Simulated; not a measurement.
CH2F4, closed shell: a pair in one relaxed arrangement.

The input file, in.yaml:

```yaml
crystal:
  periodic: [false, false, false]
  atoms:
    - {symbol: H, position_ang: [0.364095, -0.169384, -2.528754]}
    - {symbol: H, position_ang: [-0.346854, -0.394769, -2.504834]}
    - {symbol: F, position_ang: [0.444696, -1.095317, 0.729954]}
    - {symbol: C, position_ang: [-0.003416, 0.112653, 1.006302]}
    - {symbol: F, position_ang: [-0.021106, 0.286156, 2.312970]}
    - {symbol: F, position_ang: [0.786956, 1.011829, 0.455116]}
    - {symbol: F, position_ang: [-1.224472, 0.248731, 0.529247]}
basis:
  gaussian: {orbitals: def2-SVP}
hamiltonian: {xc: pbe, dispersion: d4}
```

Command:

```bash
dft run in.yaml --threads 4 --pin off --events-out ev --progress --plain --max-ram 9574MiB
```

The run's output:

```
Functional definition: PBE
  name "PBE"
  cite "Perdew, Burke & Ernzerhof, Phys. Rev. Lett. 77, 3865 (1996) doi:10.1103/PhysRevLett.77.3865"
  parent pbe
  parameter kappa = 0.804
  parameter beta = 0.06672455060314922
  exchange = pbe_x(kappa = kappa, mu = beta*pi^2/3)
  correlation = pbe_c(beta = beta)
866 factors; their error is unknown
mean field evaluation 1: about -11913.3680 eV, gradient 4.3e1 eV
mean field evaluation 2: about -11908.7539 eV, gradient 7.2e1 eV
mean field evaluation 4: about -11916.1059 eV, gradient 9.4e-1 eV
mean field evaluation 8: about -11916.0469 eV, gradient 2.6e-2 eV
mean field -11916.04691800 eV, -437.9066472498 hartree, gradient 7.6e-5 eV, S^2 0.000000; 0 other end points of the search recorded, 0 dependent functions left out
reference -11916.04693711 eV, -437.9066479519 hartree; 22, 22 occupied and 58, 58 virtual orbitals, 866 factors
Total energy: -11916.12005454 eV, -437.9093349679 hartree
```

Hardware: 4 CPU threads of an AMD EPYC 9R45, shared host. Wall time about 0.2 s.
